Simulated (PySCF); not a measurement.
**Ethene, 1,2-difluoro-, (Z)- (C₂H₂F₂): electronic excitations at several levels of theory, part 1 of 2**

How much do the electronic excitations of Ethene, 1,2-difluoro-, (Z)- (C₂H₂F₂) (`F/C=C\F`) depend on the level of theory, and what does each level cost?

Programs: PySCF 2.14.0, with density-fitted response routines of our own. Each step states its level of theory. These are calculated values for one molecule in the gas phase, unless marked as measured. Atoms are numbered from 0 throughout.

**Experimental background.**

From NIST CCCBDB Release 22 (SRD 101), experimental dipoles, for the gas: dipole moment 2.42 D.

The runs below are set against these values where they give the same quantity.

## 1. The starting structure

6 atoms, charge 0, multiplicity 1; geometry from: MMFF94s. The atoms were then displaced at random by about 0.03 Å, so the start is not that level's minimum.

Bonds of the start (Å): F0–C1 1.34, C1–C2 1.37, C2–F3 1.28, C1–H4 1.09, C2–H5 1.03.

## 2. Optimising the geometry at PBE0-D3(BJ)/def2-SVP

What the job is given:

```
{"job": {"xc": "PBE0", "basis": "def2-SVP", "d3": "d3bj", "grid": 1, "shake": 0.03, "kind": "geom"}, "charge": 0, "multiplicity": 1}
F      1.467090     0.930560    -0.024810
C      0.643180    -0.125380    -0.012810
C     -0.726350    -0.078360    -0.016040
F     -1.242750     1.097740    -0.014220
H      1.268500    -1.017320    -0.028960
H     -1.346550    -0.903250     0.027560
```

Command:

```sh
$ OMP_NUM_THREADS=1 python probes_run.py task.json out
```

One launch serves the whole session: the jobs run in the order shown.

The program printed:

```text
step   0  E = -276.54673167  max force = 0.107441
step   1  E = -276.55207321  max force = 0.026826
step   2  E = -276.55422255  max force = 0.019681
step   3  E = -276.55752194  max force = 0.003862
step   4  E = -276.55780660  max force = 0.002846
step   5  E = -276.55771891  max force = 0.005223
step   6  E = -276.55781391  max force = 0.001549
step   7  E = -276.55783549  max force = 0.000517
step   8  E = -276.55783703  max force = 0.000174
optimisation converged
```

It took 9 s on 1 thread of Intel Xeon Platinum 8375C at 2.90GHz, shared host; peak memory 0.29 GiB.

Relaxation path: (the energy doesn't fall at every step)

| step | energy from step 0 (eV) | largest force component (eV/Å) |
| --- | --- | --- |
| 0 | 0.0000 | 5.5248 |
| 1 | -0.1454 | 1.3794 |
| 2 | -0.2038 | 1.0120 |
| 3 | -0.2936 | 0.1986 |
| 4 | -0.3014 | 0.1463 |
| 5 | -0.2990 | 0.2686 |
| 6 | -0.3016 | 0.0797 |
| 7 | -0.3022 | 0.0266 |
| 8 | -0.3022 | 0.0089 |

Close pairs (by a distance rule), those that changed most:

| bond | before (Å) | after (Å) | change (Å) |
| --- | --- | --- | --- |
| C2–H5 | 1.033 | 1.093 | +0.060 |
| C1–C2 | 1.370 | 1.330 | -0.041 |
| C2–F3 | 1.284 | 1.325 | +0.041 |
| F0–C1 | 1.339 | 1.325 | -0.014 |
| C1–H4 | 1.089 | 1.093 | +0.003 |

The next job starts from the end point, and lists it.

| at the end point | value |
| --- | --- |
| point group (found at 0.08 Å tolerance) | C2v |
| rotational constants (GHz, main isotopes) | 21.839, 5.802, 4.584 |
| dipole moment (D) | 2.21 |

## 3. TDDFT and polarisability: BHandHLYP/def2-SVPD

What the job is given:

```
{"job": {"kind": "uv", "xc": "BHandHLYP", "basis": "def2-SVPD", "ip": true}, "charge": 0, "multiplicity": 1}
F      1.082682     0.728373    -1.163765
C      0.480139    -0.207886    -0.445378
C     -0.468189     0.058481     0.447691
F     -0.899632     1.284868     0.703746
H      0.819122    -1.228283    -0.639225
H     -0.951000    -0.731563     1.027653
```

Method: TDDFT BHandHLYP/def2-SVPD, vertical, gas phase, core orbitals frozen in the response.

The program printed:

```text
coarse grid: 5584 points
cycle   1  E = -276.6582767053  dE =  5.335e-01  |g| = 5.193e-01  |ddm| = 2.775e+00
cycle   2  E = -276.6567390212  dE =  1.538e-03  |g| = 5.620e-01  |ddm| = 8.241e-01
cycle   3  E = -276.7080859338  dE = -5.135e-02  |g| = 5.148e-02  |ddm| = 4.274e-01
cycle   4  E = -276.7085221170  dE = -4.362e-04  |g| = 9.080e-03  |ddm| = 4.647e-02
cycle   5  E = -276.7085421532  dE = -2.004e-05  |g| = 2.629e-03  |ddm| = 1.576e-02
cycle   6  E = -276.7085440315  dE = -1.878e-06  |g| = 3.472e-04  |ddm| = 3.806e-03
final grid: 56368 points
cycle   7  E = -276.7339055254  dE = -8.489e-06  |g| = 2.173e-03  |ddm| = 3.316e-02
cycle   8  E = -276.7339053955  dE =  1.299e-07  |g| = 2.436e-03  |ddm| = 3.982e-03
cycle   9  E = -276.7339063619  dE = -9.663e-07  |g| = 1.136e-04  |ddm| = 1.634e-03
cycle  10  E = -276.7339063646  dE = -2.694e-09  |g| = 5.056e-05  |ddm| = 1.714e-04
cycle  11  E = -276.7339063652  dE = -6.448e-10  |g| = 5.370e-06  |ddm| = 5.956e-05
converged SCF energy = -276.7339063652

Static polarisability (au): isotropic 27.031, principal 20.191 25.631 35.270

Singlet excitations
state   eV       nm        f      main configurations
  1   6.8467    181.1   0.02815   H->L 0.88
  2   7.9547    155.9   0.38376   H->L+1 0.97
  3   8.0613    153.8   0.00302   H->L+3 0.88
  4   8.5242    145.4   0.00000   H->L+2 0.98
  5   9.5482    129.9   0.03620   H->L+5 0.77
  6   9.6978    127.8   0.00000   H-1->L+1 0.79, H->L+4 0.16
  7   9.8534    125.8   0.00000   H->L+4 0.77, H-1->L+1 0.17
  8  10.1507    122.1   0.01872   H->L+6 0.97
  9  10.7503    115.3   0.00974   H-1->L 0.78, H-1->L+3 0.12
 10  10.8390    114.4   0.03886   H->L+7 0.69, H->L+5 0.12, H-2->L+1 0.10

Triplet excitations (Tamm-Dancoff, eV): 4.3497 6.4683 7.7942 8.4177
Vertical ionisation energy (delta-SCF) = 10.3565 eV
```

It took 6.1 s on 1 thread of Intel Xeon Platinum 8375C at 2.90GHz, shared host; peak memory 0.44 GiB.

Frontier orbitals and where they lie:

| orbital | eV | atoms |
| --- | --- | --- |
| HOMO−3 | -15.39 | F0 45 %, F3 45 %, C1 5 % |
| HOMO−2 | -13.80 | F0 30 %, F3 30 %, C1 12 % |
| HOMO−1 | -12.82 | F0 26 %, F3 26 %, C2 17 % |
| HOMO | -8.91 | C2 34 %, C1 34 %, F0 13 % |
| LUMO | 1.03 | C1 32 %, C2 32 %, H4 10 % |
| LUMO+1 | 1.33 | C1 34 %, C2 34 %, F3 9 % |
| LUMO+2 | 2.08 | H4 18 %, H5 18 %, F3 17 % |

With each of the 10 states as a Gaussian band of 0.4 eV half-width at 1/e, the curve within the window shown has maxima at 181 nm (ε 1,100), 156 nm (ε 16,000), 129 nm (ε 1,600), 114 nm (ε 2,000) L/(mol cm). Beyond the last state computed it falls off for lack of states. The curve at chosen wavelengths:

```
 nm  ε (L/mol/cm)
111          1052
114          1982
118          1344
121          1035
125          1206
128          1522
132          1222
135           584
139           166
142           457
146          2918
149          7333
153         14042
156         15600
160         11538
163          6899
167          2608
170          1259
174           918
177          1046
181          1146
184          1044
188           741
191           494
195           241
198           125
```

Ground-state properties from the same run:

| property | computed | measured |
| --- | --- | --- |
| dipole moment (D) | 2.45 | 2.42 |
| polarisability (Å³) | 4.01 | – |
| HOMO–LUMO gap (eV) | 9.94 | – |
| −ε(HOMO) (eV) | 8.91 | – |

Measured: gas; NIST CCCBDB Release 22 (SRD 101), experimental dipoles.

## 4. TDDFT and polarisability: CAM-B3LYP/def2-SVPD

The job, as its differences from that of step 3:

```diff
@@ -1,2 +1,2 @@
-{"job": {"kind": "uv", "xc": "BHandHLYP", "basis": "def2-SVPD", "ip": true}, "charge": 0, "multiplicity": 1}
+{"job": {"kind": "uv", "xc": "CAM-B3LYP", "basis": "def2-SVPD", "ip": true}, "charge": 0, "multiplicity": 1}
 F      1.082682     0.728373    -1.163765
```

With the program's defaults for keys left out, this is: TDDFT CAM-B3LYP/def2-SVPD, vertical, gas phase, core orbitals frozen in the response.

The program printed:

```text
coarse grid: 5584 points
cycle   1  E = -276.6845726841  dE =  5.221e-01  |g| = 5.268e-01  |ddm| = 2.834e+00
cycle   2  E = -276.6663201884  dE =  1.825e-02  |g| = 6.600e-01  |ddm| = 8.886e-01
cycle   3  E = -276.7345465528  dE = -6.823e-02  |g| = 5.156e-02  |ddm| = 4.594e-01
cycle   4  E = -276.7349587295  dE = -4.122e-04  |g| = 7.845e-03  |ddm| = 4.383e-02
cycle   5  E = -276.7349738302  dE = -1.510e-05  |g| = 2.850e-03  |ddm| = 1.886e-02
cycle   6  E = -276.7349759526  dE = -2.122e-06  |g| = 2.948e-04  |ddm| = 4.027e-03
final grid: 56368 points
cycle   7  E = -276.7740077339  dE = -1.516e-05  |g| = 3.237e-03  |ddm| = 3.345e-02
cycle   8  E = -276.7740067587  dE =  9.751e-07  |g| = 4.162e-03  |ddm| = 5.340e-03
cycle   9  E = -276.7740094888  dE = -2.730e-06  |g| = 1.492e-04  |ddm| = 2.578e-03
cycle  10  E = -276.7740094930  dE = -4.181e-09  |g| = 6.862e-05  |ddm| = 2.372e-04
cycle  11  E = -276.7740094941  dE = -1.167e-09  |g| = 6.060e-06  |ddm| = 8.416e-05
cycle  12  E = -276.7740094941  dE = -1.455e-11  |g| = 1.196e-06  |ddm| = 1.173e-05
converged SCF energy = -276.7740094941

Static polarisability (au): isotropic 27.739, principal 20.572 26.611 36.033

Singlet excitations
state   eV       nm        f      main configurations
  1   6.6326    186.9   0.02316   H->L 0.90
  2   7.7815    159.3   0.35644   H->L+1 0.96
  3   7.8454    158.0   0.00381   H->L+3 0.90
  4   8.3155    149.1   0.00000   H->L+2 0.98
  5   9.1574    135.4   0.00000   H-1->L+1 0.97
  6   9.3117    133.1   0.02510   H->L+5 0.82
  7   9.5721    129.5   0.00000   H->L+4 0.93
  8   9.8758    125.5   0.01134   H->L+6 0.85, H-1->L 0.12
  9  10.0362    123.5   0.01610   H-1->L 0.71, H->L+6 0.13, H-1->L+3 0.10
 10  10.3701    119.6   0.00009   H-2->L+1 0.79, H->L+7 0.14

Triplet excitations (Tamm-Dancoff, eV): 4.4169 6.2719 7.5892 8.2192
Vertical ionisation energy (delta-SCF) = 10.4422 eV
```

It took 7.3 s on 1 thread of Intel Xeon Platinum 8375C at 2.90GHz, shared host; peak memory 0.44 GiB.

Key values: HOMO -9.10 eV, LUMO 1.17 eV; lowest singlet 6.63 eV.

## 5. TDDFT and polarisability: wB97X-D/def2-SVPD

The job, as its differences from that of step 4:

```diff
@@ -1,2 +1,2 @@
-{"job": {"kind": "uv", "xc": "CAM-B3LYP", "basis": "def2-SVPD", "ip": true}, "charge": 0, "multiplicity": 1}
+{"job": {"kind": "uv", "xc": "wB97X-D", "basis": "def2-SVPD", "ip": true}, "charge": 0, "multiplicity": 1}
 F      1.082682     0.728373    -1.163765
```

With the program's defaults for keys left out, this is: TDDFT wB97X-D/def2-SVPD, vertical, gas phase, core orbitals frozen in the response.

The program printed:

```text
coarse grid: 5584 points
cycle   1  E = -276.6851018273  dE =  5.235e-01  |g| = 5.417e-01  |ddm| = 2.754e+00
cycle   2  E = -276.6806185062  dE =  4.483e-03  |g| = 6.152e-01  |ddm| = 8.810e-01
cycle   3  E = -276.7399051924  dE = -5.929e-02  |g| = 5.055e-02  |ddm| = 4.449e-01
cycle   4  E = -276.7403198688  dE = -4.147e-04  |g| = 8.305e-03  |ddm| = 5.282e-02
cycle   5  E = -276.7403421235  dE = -2.225e-05  |g| = 2.524e-03  |ddm| = 2.244e-02
cycle   6  E = -276.7403439384  dE = -1.815e-06  |g| = 4.204e-04  |ddm| = 4.241e-03
final grid: 56368 points
cycle   7  E = -276.7766916530  dE = -6.947e-05  |g| = 6.580e-03  |ddm| = 1.231e-01
cycle   8  E = -276.7766911049  dE =  5.480e-07  |g| = 7.630e-03  |ddm| = 1.608e-02
cycle   9  E = -276.7766996337  dE = -8.529e-06  |g| = 3.918e-04  |ddm| = 4.731e-03
cycle  10  E = -276.7766996817  dE = -4.802e-08  |g| = 2.256e-04  |ddm| = 1.427e-03
cycle  11  E = -276.7766996944  dE = -1.273e-08  |g| = 3.065e-05  |ddm| = 3.810e-04
cycle  12  E = -276.7766996947  dE = -3.124e-10  |g| = 1.644e-05  |ddm| = 6.825e-05
converged SCF energy = -276.7766996947

Static polarisability (au): isotropic 27.803, principal 20.996 26.567 35.846

Singlet excitations
state   eV       nm        f      main configurations
  1   6.8720    180.4   0.02889   H->L+1 0.88
  2   7.8476    158.0   0.36106   H->L 0.96
  3   8.0691    153.7   0.00666   H->L+3 0.88
  4   8.6545    143.3   0.00000   H->L+2 0.97
  5   9.1851    135.0   0.00000   H-1->L 0.98
  6   9.4813    130.8   0.03564   H->L+5 0.80, H->L+7 0.10
  7   9.8852    125.4   0.00000   H->L+4 0.91
  8  10.1598    122.0   0.01207   H->L+6 0.73, H-1->L+1 0.21
  9  10.2647    120.8   0.02431   H-1->L+1 0.60, H->L+6 0.23, H-1->L+3 0.11
 10  10.4496    118.6   0.00385   H-2->L 0.92

Triplet excitations (Tamm-Dancoff, eV): 4.5772 6.5691 7.9143 8.5766
Vertical ionisation energy (delta-SCF) = 10.3634 eV
```

It took 7.3 s on 1 thread of Intel Xeon Platinum 8375C at 2.90GHz, shared host; peak memory 0.44 GiB.

Key values: HOMO -9.58 eV, LUMO 2.13 eV; lowest singlet 6.87 eV.

## 6. Ultraviolet spectrum: LC-wPBE/def2-SVPD

The job, as its differences from that of step 5:

```diff
@@ -1,2 +1,2 @@
-{"job": {"kind": "uv", "xc": "wB97X-D", "basis": "def2-SVPD", "ip": true}, "charge": 0, "multiplicity": 1}
+{"job": {"kind": "uv", "xc": "LC-wPBE", "basis": "def2-SVPD", "ip": true}, "charge": 0, "multiplicity": 1}
 F      1.082682     0.728373    -1.163765
```

Method: TDDFT LC-wPBE/def2-SVPD, vertical, gas phase, core orbitals frozen in the response.

The program printed:

```text
coarse grid: 5584 points
cycle   1  E = -276.5879545993  dE =  5.605e-01  |g| = 5.717e-01  |ddm| = 2.747e+00
cycle   2  E = -276.5974136455  dE = -9.459e-03  |g| = 5.907e-01  |ddm| = 8.642e-01
cycle   3  E = -276.6515771458  dE = -5.416e-02  |g| = 5.949e-02  |ddm| = 4.206e-01
cycle   4  E = -276.6521560458  dE = -5.789e-04  |g| = 1.150e-02  |ddm| = 6.675e-02
cycle   5  E = -276.6522043001  dE = -4.825e-05  |g| = 2.734e-03  |ddm| = 3.415e-02
cycle   6  E = -276.6522074299  dE = -3.130e-06  |g| = 4.405e-04  |ddm| = 6.161e-03
final grid: 56368 points
cycle   7  E = -276.7017775580  dE = -1.841e-05  |g| = 1.160e-02  |ddm| = 4.585e-02
cycle   8  E = -276.7017705924  dE =  6.966e-06  |g| = 1.330e-02  |ddm| = 1.514e-02
cycle   9  E = -276.7017979312  dE = -2.734e-05  |g| = 1.596e-04  |ddm| = 7.747e-03
cycle  10  E = -276.7017979394  dE = -8.238e-09  |g| = 3.891e-05  |ddm| = 3.418e-04
cycle  11  E = -276.7017979400  dE = -5.247e-10  |g| = 9.415e-06  |ddm| = 7.064e-05
converged SCF energy = -276.7017979400

Static polarisability (au): isotropic 27.448, principal 20.345 26.191 35.807

Singlet excitations
state   eV       nm        f      main configurations
  1   7.0178    176.7   0.02189   H->L 0.75, H->L+3 0.11
  2   7.8537    157.9   0.36665   H->L+1 0.97
  3   8.3644    148.2   0.00812   H->L+3 0.74, H->L 0.17
  4   9.0192    137.5   0.00000   H->L+2 0.94
  5   9.2126    134.6   0.00000   H-1->L+1 0.96
  6   9.7260    127.5   0.02790   H->L+5 0.58, H->L+7 0.20
  7  10.2430    121.0   0.00000   H->L+4 0.83
  8  10.3190    120.2   0.00005   H-1->L 0.64, H->L+6 0.12, H-1->L+3 0.11
  9  10.4828    118.3   0.03326   H->L+6 0.84
 10  10.5860    117.1   0.00604   H-2->L+1 0.92

Triplet excitations (Tamm-Dancoff, eV): 4.2695 6.5410 8.1056 8.7960
Vertical ionisation energy (delta-SCF) = 10.4085 eV
```

Wall time 12 s (1 thread of Intel Xeon Platinum 8375C at 2.90GHz, shared host); peak memory 0.44 GiB.

This run: HOMO -10.43 eV, LUMO 2.26 eV; lowest singlet 7.02 eV.

## 7. Ultraviolet spectrum: PBE0/6-31G*

The job, as its differences from that of step 6:

```diff
@@ -1,2 +1,2 @@
-{"job": {"kind": "uv", "xc": "LC-wPBE", "basis": "def2-SVPD", "ip": true}, "charge": 0, "multiplicity": 1}
+{"job": {"kind": "uv", "xc": "PBE0", "basis": "6-31G*"}, "charge": 0, "multiplicity": 1}
 F      1.082682     0.728373    -1.163765
```

Level: TDDFT PBE0/6-31G*, vertical, gas phase, core orbitals frozen in the response.

The program printed:

```text
coarse grid: 5584 points
cycle   1  E = -276.7100989602  dE =  5.163e-01  |g| = 5.512e-01  |ddm| = 2.310e+00
cycle   2  E = -276.6594553683  dE =  5.064e-02  |g| = 7.964e-01  |ddm| = 9.535e-01
cycle   3  E = -276.7603195764  dE = -1.009e-01  |g| = 5.348e-02  |ddm| = 6.154e-01
cycle   4  E = -276.7609049954  dE = -5.854e-04  |g| = 1.123e-02  |ddm| = 4.993e-02
cycle   5  E = -276.7609365950  dE = -3.160e-05  |g| = 2.733e-03  |ddm| = 1.285e-02
cycle   6  E = -276.7609382603  dE = -1.665e-06  |g| = 1.648e-04  |ddm| = 2.435e-03
final grid: 56368 points
cycle   7  E = -276.7560446466  dE = -1.090e-05  |g| = 6.234e-03  |ddm| = 1.211e-02
cycle   8  E = -276.7560376440  dE =  7.003e-06  |g| = 9.130e-03  |ddm| = 1.032e-02
cycle   9  E = -276.7560524672  dE = -1.482e-05  |g| = 5.744e-04  |ddm| = 6.108e-03
cycle  10  E = -276.7560525414  dE = -7.414e-08  |g| = 5.870e-05  |ddm| = 5.862e-04
cycle  11  E = -276.7560525419  dE = -5.636e-10  |g| = 9.952e-06  |ddm| = 4.464e-05
converged SCF energy = -276.7560525419

Static polarisability (au): isotropic 21.100, principal 11.292 20.996 31.013

Singlet excitations
state   eV       nm        f      main configurations
  1   7.6092    162.9   0.00804   H->L+1 0.99
  2   8.1585    152.0   0.36264   H->L 0.96
  3   9.1051    136.2   0.00000   H-1->L 0.99
  4   9.1416    135.6   0.00167   H->L+2 0.98
  5   9.7956    126.6   0.00000   H->L+3 0.99
  6  10.3559    119.7   0.00975   H-2->L 0.98
  7  10.9392    113.3   0.00813   H-1->L+1 0.93
  8  11.8771    104.4   0.00570   H-2->L+1 0.93
  9  12.1428    102.1   0.01364   H-3->L 0.92
 10  12.4986     99.2   0.01255   H-5->L 0.99

Triplet excitations (Tamm-Dancoff, eV): 4.4564 6.9642 8.7067 8.7559
```

Run time: 2.4 s. Hardware: 1 thread of Intel Xeon Platinum 8375C at 2.90GHz, shared host; peak memory 0.45 GiB.

Key values: HOMO -7.09 eV, LUMO 0.97 eV; lowest singlet 7.61 eV.

## 8. TDDFT and polarisability: PBE0/def2-SVP

The job, as its differences from that of step 7:

```diff
@@ -1,2 +1,2 @@
-{"job": {"kind": "uv", "xc": "PBE0", "basis": "6-31G*"}, "charge": 0, "multiplicity": 1}
+{"job": {"kind": "uv", "xc": "PBE0", "basis": "def2-SVP"}, "charge": 0, "multiplicity": 1}
 F      1.082682     0.728373    -1.163765
```

Method: TDDFT PBE0/def2-SVP, vertical, gas phase, core orbitals frozen in the response.

The program printed:

```text
coarse grid: 5584 points
cycle   1  E = -276.4701716512  dE =  4.877e-01  |g| = 5.422e-01  |ddm| = 2.510e+00
cycle   2  E = -276.4210200825  dE =  4.915e-02  |g| = 7.755e-01  |ddm| = 1.104e+00
cycle   3  E = -276.5182303051  dE = -9.721e-02  |g| = 5.445e-02  |ddm| = 6.991e-01
cycle   4  E = -276.5187946191  dE = -5.643e-04  |g| = 8.227e-03  |ddm| = 4.293e-02
cycle   5  E = -276.5188110189  dE = -1.640e-05  |g| = 3.062e-03  |ddm| = 1.077e-02
cycle   6  E = -276.5188131286  dE = -2.110e-06  |g| = 1.639e-04  |ddm| = 2.796e-03
final grid: 56368 points
cycle   7  E = -276.5557103807  dE = -1.298e-05  |g| = 5.071e-03  |ddm| = 1.250e-02
cycle   8  E = -276.5557062931  dE =  4.088e-06  |g| = 7.175e-03  |ddm| = 9.025e-03
cycle   9  E = -276.5557157910  dE = -9.498e-06  |g| = 5.876e-04  |ddm| = 5.461e-03
cycle  10  E = -276.5557158630  dE = -7.197e-08  |g| = 4.945e-05  |ddm| = 6.167e-04
cycle  11  E = -276.5557158633  dE = -3.946e-10  |g| = 7.145e-06  |ddm| = 3.998e-05
converged SCF energy = -276.5557158633

Static polarisability (au): isotropic 21.548, principal 12.901 20.573 31.168

Singlet excitations
state   eV       nm        f      main configurations
  1   7.4421    166.6   0.01389   H->L+1 0.95
  2   8.0690    153.7   0.37596   H->L 0.96
  3   8.5152    145.6   0.00232   H->L+2 0.94
  4   9.0003    137.8   0.00000   H-1->L 0.97
  5   9.2998    133.3   0.00000   H->L+3 0.97
  6  10.2174    121.3   0.00934   H-2->L 0.99
  7  10.7691    115.1   0.02050   H-1->L+1 0.80, H-1->L+2 0.18
  8  11.6910    106.1   0.01275   H-2->L+1 0.84, H-2->L+2 0.14
  9  11.9098    104.1   0.08559   H-1->L+2 0.72, H-3->L 0.13, H-1->L+1 0.13
 10  12.1335    102.2   0.12456   H-3->L 0.82, H-1->L+2 0.09

Triplet excitations (Tamm-Dancoff, eV): 4.4304 6.8852 8.1164 8.6346
```

Wall time 2.7 s (1 thread of Intel Xeon Platinum 8375C at 2.90GHz, shared host); peak memory 0.45 GiB.

Key values: HOMO -7.37 eV, LUMO 0.61 eV; lowest singlet 7.44 eV.

## 9. Excited states and response: PBE0/def2-TZVP

The job, as its differences from that of step 8:

```diff
@@ -1,2 +1,2 @@
-{"job": {"kind": "uv", "xc": "PBE0", "basis": "def2-SVP"}, "charge": 0, "multiplicity": 1}
+{"job": {"kind": "uv", "xc": "PBE0", "basis": "def2-TZVP"}, "charge": 0, "multiplicity": 1}
 F      1.082682     0.728373    -1.163765
```

With the program's defaults for keys left out, this is: TDDFT PBE0/def2-TZVP, vertical, gas phase, core orbitals frozen in the response.

The program printed:

```text
coarse grid: 5584 points
cycle   1  E = -276.8429559831  dE =  5.171e-01  |g| = 5.273e-01  |ddm| = 1.932e+00
cycle   2  E = -276.7960297673  dE =  4.693e-02  |g| = 7.816e-01  |ddm| = 8.294e-01
cycle   3  E = -276.8846383923  dE = -8.861e-02  |g| = 6.078e-02  |ddm| = 5.285e-01
cycle   4  E = -276.8852604451  dE = -6.221e-04  |g| = 1.037e-02  |ddm| = 4.178e-02
cycle   5  E = -276.8852834172  dE = -2.297e-05  |g| = 3.877e-03  |ddm| = 9.755e-03
cycle   6  E = -276.8852865695  dE = -3.152e-06  |g| = 2.885e-04  |ddm| = 3.227e-03
final grid: 56368 points
cycle   7  E = -276.8880930067  dE = -4.228e-05  |g| = 4.210e-03  |ddm| = 2.609e-02
cycle   8  E = -276.8880918576  dE =  1.149e-06  |g| = 5.065e-03  |ddm| = 5.174e-03
cycle   9  E = -276.8880967043  dE = -4.847e-06  |g| = 9.389e-04  |ddm| = 2.773e-03
cycle  10  E = -276.8880968287  dE = -1.244e-07  |g| = 1.537e-04  |ddm| = 7.369e-04
cycle  11  E = -276.8880968325  dE = -3.784e-09  |g| = 1.447e-05  |ddm| = 1.225e-04
cycle  12  E = -276.8880968325  dE = -2.660e-11  |g| = 4.176e-06  |ddm| = 1.233e-05
converged SCF energy = -276.8880968325

Static polarisability (au): isotropic 25.547, principal 18.072 24.355 34.214

Singlet excitations
state   eV       nm        f      main configurations
  1   6.9923    177.3   0.01572   H->L+1 0.98
  2   7.8188    158.6   0.35394   H->L 0.96
  3   8.0084    154.8   0.00033   H->L+2 0.99
  4   8.8512    140.1   0.00000   H->L+3 0.94
  5   9.0601    136.8   0.00000   H-1->L 0.94
  6  10.2345    121.1   0.00048   H-2->L 0.96
  7  10.2613    120.8   0.00311   H-1->L+1 0.94
  8  10.4977    118.1   0.00000   H->L+4 0.99
  9  10.9675    113.0   0.16588   H->L+5 0.94
 10  11.2347    110.4   0.00999   H-2->L+1 0.94

Triplet excitations (Tamm-Dancoff, eV): 4.4355 6.4532 7.7475 8.4800
```

It took 5.4 s on 1 thread of Intel Xeon Platinum 8375C at 2.90GHz, shared host; peak memory 0.5 GiB.

This run: HOMO -7.53 eV, LUMO 0.41 eV; lowest singlet 6.99 eV.

(Continued in part 2 of 2.)
